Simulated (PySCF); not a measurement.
# C3H3N (acrylonitrile) at PBE0/def2-TZVP

Wanted: energy and one-electron properties of C3H3N (acrylonitrile). 

The calculation is run with PySCF 2.14.0.

4 further runs of the same task are left out: 4 set aside as unsound or not needed.

**What was measured.**

NIST CCCBDB quotes, for the gas: dipole moment 3.87 D.

The runs below are set against these values where they give the same quantity.

### 1 The structure to begin with

C3H3N: 7 atoms, total charge 0, spin state singlet. As SMILES, `C=CC#N`. The coordinates come from a PBE0-D4/def2-TZVP relaxation.

Bond lengths: C1–C2 1.329 Å, C2–C3 1.423 Å, C3–N4 1.152 Å, C1–H5 1.083 Å, C1–H6 1.083 Å, C2–H7 1.085 Å. Angles: C1–C2–C3 122.7°, C2–C3–N4 178.9°, C1–C2–H7 121.5°, C3–C2–H7 115.8°, C2–C1–H5 121.6°, C2–C1–H6 120.6°, H5–C1–H6 117.9°.

### 2 Energy and one-electron properties at PBE0/def2-TZVP

File mol.xyz:

```xyz
7

C     -0.540840     0.829550    -0.350560
C      0.371580     0.105220     0.289410
C      0.413320    -1.315880     0.218830
N      0.465120    -2.465750     0.175380
H     -1.304630     0.366690    -0.963300
H     -0.540500     1.909410    -0.272510
H      1.135950     0.570750     0.902750
```

File job.py:

```python
import numpy
from pyscf import gto, scf, dft, lo

mol = gto.M(
    atom='mol.xyz',
    basis='def2-tzvp',
    max_memory=1860,
    charge=0,
    verbose=4,
)

mf = dft.RKS(mol)
mf.xc = 'pbe0'
mf.grids.level = 4
mf.conv_tol = 1e-10
mf.kernel()
if not mf.converged:
    mf = mf.newton().run(mf.mo_coeff, mf.mo_occ)

energy = mf.e_tot
print('E = %.10f Eh' % energy)
dip = mf.dip_moment()
pop, q = mf.mulliken_pop()
quad = mf.quad_moment()
occ = mf.mo_coeff[:, mf.mo_occ > 0]
iaos = lo.vec_lowdin(lo.iao.iao(mol, occ), mf.get_ovlp())
c = iaos.T @ mf.get_ovlp() @ occ
pop_iao, q_iao = scf.hf.mulliken_pop(lo.iao.reference_mol(mol), (c * mf.mo_occ[mf.mo_occ > 0]) @ c.T, numpy.eye(c.shape[0]), verbose=0)
print('IAO charges', numpy.round(q_iao, 4))
```

Started as:

```console
OMP_NUM_THREADS=1 python job.py
```

Output:

```text
PySCF version 2.14.0

[INPUT] num. atoms = 7
[INPUT] num. electrons = 28
[INPUT] charge = 0
[INPUT] spin (= nelec alpha-beta = 2S) = 0
[INPUT] symmetry False subgroup None
[INPUT] Mole.unit = angstrom
[INPUT] Symbol           X                Y                Z      unit          X                Y                Z       unit  Magmom
[INPUT]  1 C     -0.540840000000   0.829550000000  -0.350560000000 AA   -1.022039477210   1.567622306633  -0.662462390228 Bohr   0.0
[INPUT]  2 C      0.371580000000   0.105220000000   0.289410000000 AA    0.702184433366   0.198836982827   0.546905637710 Bohr   0.0
[INPUT]  3 C      0.413320000000  -1.315880000000   0.218830000000 AA    0.781061601805  -2.486652812793   0.413528767839 Bohr   0.0
[INPUT]  4 N      0.465120000000  -2.465750000000   0.175380000000 AA    0.878949415058  -4.659592191646   0.331420167726 Bohr   0.0
[INPUT]  5 H     -1.304630000000   0.366690000000  -0.963300000000 AA   -2.465393393891   0.692943672617  -1.820373175794 Bohr   0.0
[INPUT]  6 H     -0.540500000000   1.909410000000  -0.272510000000 AA   -1.021396970327   3.608261959506  -0.514969266205 Bohr   0.0
[INPUT]  7 H      1.135950000000   0.570750000000   0.902750000000 AA    2.146634391200   1.078561185596   1.705950258951 Bohr   0.0

nuclear repulsion = 90.5293706970605
number of shells = 56
number of NR pGTOs = 208
number of NR cGTOs = 142
basis = def2-tzvp
ecp = {}

******** <class 'pyscf.dft.rks.RKS'> ********
method = RKS
initial guess = minao
damping factor = 0
level_shift factor = 0
DIIS = <class 'pyscf.scf.diis.CDIIS'>
diis_start_cycle = 1
diis_space = 8
diis_damp = 0
SCF conv_tol = 1e-10
SCF conv_tol_grad = None
SCF max_cycles = 50
direct_scf = True
direct_scf_tol = 1e-13
XC library pyscf.dft.libxc version 7.0.0
    S. Lehtola, C. Steigemann, M. J.T. Oliveira, and M. A.L. Marques.,  SoftwareX 7, 1–5 (2018)
[... 38 lines left out ...]
converged SCF energy = -170.684500154545
[... 1 line left out ...]
Dipole moment(X, Y, Z, Debye): -0.47002,  3.98711, -0.06960
[... 114 lines left out ...]
pop of  3 N 4dyz          0.01429
pop of  3 N 4dz^2         0.00073
pop of  3 N 4dxz          0.00005
pop of  3 N 4dx2-y2       0.00210
pop of  3 N 4f-3          0.00007
pop of  3 N 4f-2          0.00001
pop of  3 N 4f-1          0.00004
pop of  3 N 4f+0          0.00035
pop of  3 N 4f+1          0.00006
pop of  3 N 4f+2          0.00059
pop of  3 N 4f+3          0.00089
pop of  4 H 1s            0.26917
pop of  4 H 2s            0.47069
pop of  4 H 3s            0.08082
pop of  4 H 2px           0.00917
pop of  4 H 2py           0.00546
pop of  4 H 2pz           0.00748
pop of  5 H 1s            0.26988
pop of  5 H 2s            0.47457
pop of  5 H 3s            0.08271
pop of  5 H 2px           0.00390
pop of  5 H 2py           0.01406
pop of  5 H 2pz           0.00423
pop of  6 H 1s            0.26792
pop of  6 H 2s            0.46938
pop of  6 H 3s            0.08417
pop of  6 H 2px           0.00923
pop of  6 H 2py           0.00538
pop of  6 H 2pz           0.00769
 ** Mulliken atomic charges  **
charge of    0C =     -0.22045
charge of    1C =     -0.02589
charge of    2C =     -0.21697
charge of    3N =     -0.00079
charge of    4H =      0.15722
charge of    5H =      0.15066
charge of    6H =      0.15623
Traceless quadrupole moment (Debye*A):

IAO charges [-0.2565 -0.1866  0.1419 -0.2366  0.1763  0.1737  0.1878]
```

Wall time 23 s (1 thread of Arm Neoverse V1, shared host); peak memory 0.89 GiB.

Atomic charges (e):

| atom | Mulliken | IAO |
| --- | --- | --- |
| C1 | -0.221 | -0.257 |
| C2 | -0.026 | -0.187 |
| C3 | -0.217 | +0.142 |
| N4 | -0.001 | -0.237 |
| H5 | +0.157 | +0.176 |
| H6 | +0.151 | +0.174 |
| H7 | +0.156 | +0.188 |

### 3 Results

Level: PBE0/def2-TZVP.

| quantity | value |
| --- | --- |
| total energy | -170.68450 Eh |
| dipole moment | 4.02 D |
| HOMO energy | -8.47 eV |
| LUMO energy | -1.70 eV |
| HOMO–LUMO gap | 6.76 eV |

Mulliken charges run from -0.22 on C1 to +0.16 on H5; they depend strongly on the basis. The measured dipole moment is 3.87 D (NIST CCCBDB); the computed value is 0.15 D (4 %) too high.
